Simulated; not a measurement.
PtS$_{2}$ (CdI2 type): measured values beside static-lattice DFT from the program (plane waves, PAW), each functional on its own relaxed cell.

Basis and source of the measured values:
- a, c: temperature not stated; as given in Torbjörn Björkman, The Journal of Chemical Physics (2014), arXiv:1406.2436
- gap: bulk, cited; temperature not stated; as given in Two-dimensional noble-metal chalcogenides and phosphochalcogenides, Angew. Chem. Int. Ed. (2020), anie201914886, PMC7463173
- ΔH_f: room temperature; 298 K; as given in Yubo Zhang, Daniil A. Kitchaev, Julia Yang et al., npj Computational Materials (2018), doi:10.1038/s41524-018-0065-z

```tsv
quantity	measured	PBE	r²SCAN
a (Å)	(withheld)	3.577	3.548
c (Å)	(withheld)	6.466	5.615
gap (eV)	(withheld)	1.46	1.23
ΔH_f (eV/atom)	(withheld)	-0.38	-0.45
```

Question: Fill in the missing entries.

Answer: 
- a (Å), measured: 3.542
- c (Å), measured: 5.036
- gap (eV), measured: 0.70
- ΔH_f (eV/atom), measured: -0.38

A length over 15 % off may mean another phase or state, or a fault of the measured value.

Where the basis is not the static lattice, differences also hold thermal and zero-point effects, which the calculations leave out.

Relaxed far from the usual cell of the phase: PtS2, CdI2 type with PBE. Weakly bound layers, chains or molecules computed without a dispersion correction, so cells and soft constants are ill determined: PtS2, CdI2 type with PBE; PtS2, CdI2 type with r²SCAN. All cells were relaxed under the symmetry of their starts (and spin orders); stability against distortions was not tested throughout. Rows with no word on spin ran without spin polarisation. Spin–orbit coupling is left out wherever it is not named.

Potentials: the earlier of the program's two PAW sets. The files were generated under PBE; for other functionals the program regenerates the frozen cores, and for LDA and PBEsol the local potential too.

The program is a plane-wave DFT code.

Formation energies count from the lowest solids of the elements computed at the same level, not from gases.
